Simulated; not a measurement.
# NS+ (singlet): one geometry, many settings at distance N1–S2 = 1.531 Å, part 2 of 2

Gaussian basis; the settings change from run to run. The steps go on from the part before.

## Step 8: HF/6-31G

File in.yaml:

```yaml
crystal:
  periodic: [false, false, false]
  atoms:
    - {symbol: N, position_ang: [0.000000, 0.000000, 0.000000]}
    - {symbol: S, position_ang: [0.000000, 0.000000, 1.531000]}
basis:
  gaussian: {orbitals: 6-31G}
total_charge: 1
magnetization: {spin_polarized: false}
hamiltonian: {xc: hf}
scf: {lower_state_search: light}
output: {forces: true, orbitals: {seedname: orbitals}}
```

The run is started by

```sh
dft run in.yaml --threads 1 --pin off --events-out ev --progress --plain --max-ram 2393MiB
```

Standard output:

```text
Functional definition: HF
  name "HF"
  cite "Fock, Z. Phys. 61, 126 (1930) doi:10.1007/BF01340294"
  parent pbe
  exchange = exact_x
  correlation = 0
272 factors; integrals over basis functions are off by at most 1.5e-4 eV
mean field evaluation 1: about -12280.6948 eV, gradient 3.9e1 eV
mean field evaluation 2: about -12280.7011 eV, gradient 3.9e1 eV
mean field evaluation 4: about -12284.3089 eV, gradient 2.1e0 eV
mean field evaluation 8: about -12284.3575 eV, gradient 6.2e-2 eV
a density is far from that of the atoms, so the factors are made again for it
301 factors; integrals over basis functions are off by at most 4.4e-5 eV
mean field evaluation 16: about -12284.3578 eV, gradient 1.9e-5 eV
mean field -12284.35780971 eV, -451.4418228701 hartree, gradient 1.9e-5 eV, S^2 0.000000; 0 other end points of the search recorded, 0 dependent functions left out
the calculation of the forces begins
reference -12284.35780971 eV, -451.4418228701 hartree; 11, 11 occupied and 11, 11 virtual orbitals, 301 factors
Total energy: -12284.35780971 eV, -451.4418228701 hartree
Atom 0 at     0.000000     0.000000     0.000000 Å, force     0.000000     0.000000     4.777501 eV/Å
Atom 1 at     0.000000     0.000000     1.531000 Å, force    -0.000000    -0.000000    -4.777501 eV/Å
Dipole moment:    -0.000000    -0.000000     0.317331 e Å
```

Run time: 0.24 s. Hardware: 1 thread of Arm Neoverse V1, shared host.

## Step 9: BCCD(T) on RHF/6-31G

in.yaml: that of step 8 with these lines changed.

```diff
@@ -9,4 +9,2 @@
 magnetization: {spin_polarized: false}
-hamiltonian: {xc: hf}
-scf: {lower_state_search: light}
-output: {forces: true, orbitals: {seedname: orbitals}}
+correlation: {method: bccd_t, electrons: valence}
```

Launched as before.

Standard output:

```text
Functional definition: HF
  name "HF"
  cite "Fock, Z. Phys. 61, 126 (1930) doi:10.1007/BF01340294"
  parent pbe
  exchange = exact_x
  correlation = 0
272 factors; integrals over basis functions are off by at most 1.5e-4 eV
mean field evaluation 1: about -12280.6948 eV, gradient 3.9e1 eV
mean field evaluation 2: about -12280.7011 eV, gradient 3.9e1 eV
mean field evaluation 4: about -12284.3089 eV, gradient 2.1e0 eV
mean field evaluation 8: about -12284.3575 eV, gradient 6.2e-2 eV
mean field evaluation 16: about -12284.3332 eV, gradient 1.7e0 eV
a density is far from that of the atoms, so the factors are made again for it
301 factors; integrals over basis functions are off by at most 4.4e-5 eV
mean field evaluation 32: about -12284.3578 eV, gradient 6.2e-2 eV
mean field -12284.35780971 eV, -451.4418228701 hartree, gradient 2.6e-6 eV, S^2 0.000000; 1 other end points of the search recorded, 0 dependent functions left out; unrestricted orbitals would lower it
mean field evaluation 64: about -12284.3578 eV, gradient 1.1e-1 eV
mean field evaluation 96: about -12285.5461 eV, gradient 3.8e-2 eV
unrestricted determinant -12285.54609179 eV, -451.4854914311 hartree, S^2 1.1756
6 core orbitals not correlated: weight in the atoms' cores, before any rotation towards them, 1.000 or more for the frozen orbitals, at most 0.000 for the correlated occupied ones
reference -12284.35780971 eV, -451.4418228701 hartree; 5, 5 occupied and 11, 11 virtual orbitals, 301 factors
second order -6.99125486 eV of doubles, -0.00000000 eV of singles
cycle   1  -5.10296389 eV  change     1.9e0 eV  update   1.8e-1
cycle   2  -5.83559470 eV  change   -7.3e-1 eV  update   1.3e-1
cycle   3  -6.01160165 eV  change   -1.8e-1 eV  update   3.7e-2
cycle   4  -6.06509208 eV  change   -5.3e-2 eV  update   1.9e-2
cycle   5  -6.11682975 eV  change   -5.2e-2 eV  update   7.0e-3
cycle   6  -6.11223620 eV  change    4.6e-3 eV  update   1.3e-3
cycle   7  -6.11323551 eV  change   -1.0e-3 eV  update   4.3e-4
cycle   8  -6.11470002 eV  change   -1.5e-3 eV  update   1.8e-4
cycle   9  -6.11451813 eV  change    1.8e-4 eV  update   3.4e-5
cycle  10  -6.11452327 eV  change   -5.1e-6 eV  update   9.2e-6
cycle  11  -6.11452434 eV  change   -1.1e-6 eV  update   2.0e-6
perturbative correction -0.35146258 eV, -0.0129160116 hartree
WARN: the results are in doubt because among natural orbitals full CI differs from the method by -0.128 eV
Total energy: -12290.82379663 eV, -451.6794435064 hartree
In doubt: among natural orbitals full CI differs from the method by -0.128 eV
```

Wall time 0.54 s (1 thread of Arm Neoverse V1, shared host).

From the report: correlation -6.4660 eV; largest double amplitude 0.17. Mind the lines of doubt at the end of the log.

## Step 10: HF/aug-cc-pVDZ

File in.yaml:

```yaml
crystal:
  periodic: [false, false, false]
  atoms:
    - {symbol: N, position_ang: [0.000000, 0.000000, 0.000000]}
    - {symbol: S, position_ang: [0.000000, 0.000000, 1.531000]}
basis:
  gaussian: {orbitals: aug-cc-pVDZ}
total_charge: 1
magnetization: {spin_polarized: true, initial_magnetization: 0}
hamiltonian: {xc: hf}
scf: {lower_state_search: off}
output: {orbitals: {seedname: orbitals}}
```

Same command.

Standard output:

```text
Functional definition: HF
  name "HF"
  cite "Fock, Z. Phys. 61, 126 (1930) doi:10.1007/BF01340294"
  parent pbe
  exchange = exact_x
  correlation = 0
these checks for a lower state are left out or cut short: stability, starts, cluster_reference, orbital_swaps, neighbouring_geometries, increment
510 factors; integrals over basis functions are off by at most 7.4e-4 eV
mean field evaluation 1: about -12282.9605 eV, gradient 3.2e1 eV
mean field evaluation 2: about -12283.0003 eV, gradient 3.2e1 eV
mean field evaluation 4: about -12287.7724 eV, gradient 2.0e0 eV
mean field evaluation 8: about -12287.8321 eV, gradient 7.4e-2 eV
mean field -12287.83214366 eV, -451.5695022876 hartree, gradient 3.3e-6 eV, S^2 0.000000; 0 other end points of the search recorded, 0 dependent functions left out
reference -12287.83214366 eV, -451.5695022876 hartree; 11, 11 occupied and 39, 39 virtual orbitals, 510 factors
Total energy: -12287.83214366 eV, -451.5695022876 hartree
Checks for a lower state left out: stability, starts, cluster_reference, orbital_swaps, neighbouring_geometries, increment
```

It took 0.3 s on 1 thread of Arm Neoverse V1, shared host.

From the report: ⟨S²⟩ of the determinant 0.000 (pure singlet: 0.00).

## Step 11: All runs side by side

Where basis and cores are those of an earlier FCI/6-31G run (-12290.9174 eV), and the records show the same count of frozen orbitals and kind of state, the miss against it is given; a blank cell means that this couldn't be shown. † marks a result that the program doubts.

| level | correlated | functions | energy (eV) | from FCI (meV) | time |
| --- | --- | --- | --- | --- | --- |
| CCSD(T) on RHF/pcseg-2 † | outside noble gas | 64 | -12299.2384 |  | 2.1 s |
| MP2 on RHF/STO-3G | outside noble gas | 14 | -12157.9140 |  | 0.1 s |
| MRCISD+Q(relaxed)(2,2)/6-31G | outside noble gas | 22 | -12290.8619 | 55.5 | 0.54 s |
| NEVPT4(SD)(6,4)/6-31G | outside noble gas | 22 | -12290.6004 | 317.0 | 1.1 s |
| MRCISD+Q(relaxed)(4,6)/def2-SVP (mean of several states) | outside noble gas | 32 | -12288.5451 |  | 2.6 s |
| CCSD(T) on UHF/def2-mTZVP | valence | 41 | -12297.6259 |  | 7 s |
| HF/6-31G |  | 22 | -12284.3578 | 6559.5 | 0.24 s |
| BCCD(T) on RHF/6-31G † | valence | 22 | -12290.8238 | 93.6 | 0.54 s |
| HF/aug-cc-pVDZ |  | 50 | -12287.8321 |  | 0.3 s |

## Step 12: What came out

The summary covers parts 1 to 2.

| quantity | value |
| --- | --- |
| runs | 9 |
| quickest | MP2 on RHF/STO-3G, 0.1 s |
| slowest | CCSD(T) on UHF/def2-mTZVP, 7 s |

**Reading.** Total energies in different bases, with other cores or another treatment of relativity can't be set against each other. CCSD(T) on UHF/def2-mTZVP took 70 times as long as MP2 on RHF/STO-3G; the jobs differ in more than the method. Among the correlated runs with a miss given, it spans +55 to +317 meV. Hartree-Fock, CASSCF and CASCI lack dynamic correlation by design.
